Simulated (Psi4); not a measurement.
C₂H₂Cl, charge -1, singlet, at the geometry of the source list (a gas-phase anion, which may not be bound at this level); Psi4 with CAM-B3LYP/6-31G*.

The Psi4 input:
```
memory 2 GB

molecule mol {
-1 1
C    -0.306533   -0.145510    0.000000
C     0.996690    0.126981    0.000000
Cl   -0.938088   -1.756506    0.000000
H    -1.077631    0.615437    0.000000
H     1.325563    1.159599    0.000000
}

set {
  basis 6-31g*
  reference rks
}

energy('cam-b3lyp')
print_variables()
```

The log (banner, timings and long lists left out):

```
   => Loading Basis Set <=

    Name: 6-31G*
    Role: ORBITAL
    Keyword: BASIS

         ---------------------------------------------------------
                                   SCF
               by Justin Turney, Rob Parrish, Andy Simmonett
                          and Daniel G. A. Smith
                              RKS Reference
         ---------------------------------------------------------

  ==> Geometry <==

    Molecular point group: cs
    Full point group: Cs

    Geometry (in Angstrom), charge = -1, multiplicity = 1:

       Center              X                  Y                   Z               Mass
    ------------   -----------------  -----------------  -----------------  -----------------
         C            0.091471475002     0.835992170871     0.000000000000    12.000000000000
         C            1.394694475002     1.108483170871     0.000000000000    12.000000000000
         CL          -0.540083524998    -0.775003829129     0.000000000000    34.968852682000
         H           -0.679626524998     1.596939170871     0.000000000000     1.007825032230
         H            1.723567475002     2.141101170871     0.000000000000     1.007825032230

  Running in cs symmetry.

  Rotational constants: A =      2.47917  B =      0.20652  C =      0.19064 [cm^-1]
  Rotational constants: A =  74323.77179  B =   6191.28853  C =   5715.20302 [MHz]
  Nuclear repulsion =   80.799431996732707

  Charge       = -1
  Multiplicity = 1
  Electrons    = 32
  Nalpha       = 16
  Nbeta        = 16

  ==> Algorithm <==

  SCF Algorithm Type is DF.
  DIIS enabled.
  MOM disabled.
  Fractional occupation disabled.
  Guess Type is SAD.
  Energy threshold   = 1.00e-06
  Density threshold  = 1.00e-06
  Integral threshold = 1.00e-12

  ==> Primary Basis <==

  Basis Set: 6-31G*
    Blend: 6-31G*
    Number of shells: 24
    Number of basis functions: 53
    Number of Cartesian functions: 53
    Spherical Harmonics?: false
    Max angular momentum: 2

  ==> DFT Potential <==

   => LibXC <=

    Version 7.1.2
    S. Lehtola, C. Steigemann, M. J. T. Oliveira, and M. A. L. Marques,  SoftwareX 7, 1–5 (2018) (10.1016/j.softx.2017.11.002)

   => Composite Functional: CAM-B3LYP <=

    CAM-B3LYP Hyb-GGA Exchange-Correlation Functional

    T. Yanai, D. P. Tew, and N. C. Handy,  Chem. Phys. Lett. 393, 51 (2004) (10.1016/j.cplett.2004.06.011)

    Deriv               =              1
    GGA                 =           TRUE
    Meta                =          FALSE

    Exchange Hybrid     =           TRUE
    MP2 Hybrid          =          FALSE

   => Exchange Functionals <=

    0.3500         Becke 88 [omega = 0.3300]
    0.4600   Short-range recipe for B88 functional - erf [omega = 0.3300]

   => Exact (HF) Exchange <=

    0.4600            HF,LR [omega = 0.3300]
    0.1900               HF

   => Correlation Functionals <=

    0.1900   Vosko, Wilk & Nusair (VWN5)
    0.8100   Lee, Yang & Parr

   => LibXC Density Thresholds  <==

    XC_HYB_GGA_XC_CAM_B3LYP:  1.00E-14

   => Molecular Quadrature <=

    Radial Scheme          =       TREUTLER
    Pruning Scheme         =           NONE
    Nuclear Scheme         =       TREUTLER

    Blocking Scheme        =         OCTREE
    BS radius alpha        =              1
    Pruning alpha          =              1
    Radial Points          =             75
    Spherical Points       =            302
    Total Points           =         106538
    Total Blocks           =            865
    Max Points             =            256
    Max Functions          =             53
    Weights Tolerance      =       1.00E-15

   => Loading Basis Set <=

    Name: (6-31G* AUX)
    Role: JKFIT
    Keyword: DF_BASIS_SCF

  ==> Integral Setup <==

  SCF_SUBTYPE=INCORE selected. In-core MEM_DF algorithm will be used.
  Using in-core AOs.

  ==> MemDFJK: Density-Fitted J/K Matrices <==

    J tasked:                   Yes
    K tasked:                   Yes
    wK tasked:                  Yes
    Omega:                3.300E-01
    Algorithm:                 Core
    Schwarz Cutoff:           1E-12
    Mask sparsity (%):       0.4984
    Fitting Condition:        1E-10

   => Auxiliary Basis Set <=

  Basis Set: (6-31G* AUX)
    Blend: CC-PVDZ-JKFIT
    Number of shells: 102
    Number of basis functions: 342
    Number of Cartesian functions: 342
    Spherical Harmonics?: false
    Max angular momentum: 3

  Minimum eigenvalue in the overlap matrix is 6.6721201641E-03.
  Reciprocal condition number of the overlap matrix is 1.1073664300E-03.
    Using symmetric orthogonalization.

  ==> Pre-Iterations <==

  SCF Guess: Superposition of Atomic Densities via on-the-fly atomic UHF (no occupation information).

   -------------------------
    Irrep   Nso     Nmo
   -------------------------
     A'        40      40
     A"        13      13
   -------------------------
    Total      53      53
   -------------------------

  ==> Iterations <==

                           Total Energy        Delta E     RMS |[F,P]|

   @DF-RKS iter SAD:  -536.96572308076748   -5.36966e+02   0.00000e+00
   @DF-RKS iter   1:  -537.22391722289535   -2.58194e-01   1.51090e-02 ADIIS/DIIS
   @DF-RKS iter   2:  -537.27369944751376   -4.97822e-02   1.34968e-02 ADIIS/DIIS
   @DF-RKS iter   3:  -537.45616605246562   -1.82467e-01   1.92892e-03 ADIIS/DIIS
   @DF-RKS iter   4:  -537.45921398465964   -3.04793e-03   9.60367e-04 ADIIS/DIIS
   @DF-RKS iter   5:  -537.46003462210433   -8.20637e-04   2.03287e-04 ADIIS/DIIS
   @DF-RKS iter   6:  -537.46009068749095   -5.60654e-05   6.10028e-05 DIIS
   @DF-RKS iter   7:  -537.46009867200871   -7.98452e-06   1.65695e-05 DIIS
   @DF-RKS iter   8:  -537.46009960182585   -9.29817e-07   3.06902e-06 DIIS
   @DF-RKS iter   9:  -537.46009963553729   -3.37114e-08   6.12538e-07 DIIS
  Energy and wave function converged.

  ==> Post-Iterations <==

   Electrons on quadrature grid:
      Ntotal   =   31.9999964132 ; deviation = -3.587e-06

    Orbital Energies [Eh]
    ---------------------

    Doubly Occupied:

[...]
      13Ap     0.018639

    Virtual:

[...]
      40Ap     4.646663

    Final Occupation by Irrep:
             Ap   App
    DOCC [    13,    3 ]
    NA   [    13,    3 ]
    NB   [    13,    3 ]

  @DF-RKS Final Energy:  -537.46009963553729

   => Energetics <=

    Nuclear Repulsion Energy =             80.7994319967327073
    One-Electron Energy =                -906.8608960666421126
    Two-Electron Energy =                 318.7191502052100986
    DFT Exchange-Correlation Energy =     -30.1177857708379584
    Empirical Dispersion Energy =           0.0000000000000000
    VV10 Nonlocal Energy =                  0.0000000000000000
    Total Energy =                       -537.4600996355372899

Computation Completed

Properties will be evaluated at   0.000000,   0.000000,   0.000000 [a0]

Properties computed using the SCF density matrix

 Multipole Moments:

 ------------------------------------------------------------------------------------
     Multipole            Electronic (a.u.)      Nuclear  (a.u.)        Total (a.u.)
 ------------------------------------------------------------------------------------

 L = 1.  Multiply by 2.5417464519 to convert [e a0] to [Debye]
 Dipole X            :         -3.0002535            1.4730731           -1.5271803
 Dipole Y            :         -4.7232755            4.2137629           -0.5095126
 Dipole Z            :          0.0000000            0.0000000            0.0000000
 Magnitude           :                                                    1.6099326

 ------------------------------------------------------------------------------------

  Variable Map:
  ----------------------------------------------------------------------------
[...]
  Array Variable Map:
  ----------------------------------------------------------------------------
[...]
[...]
```
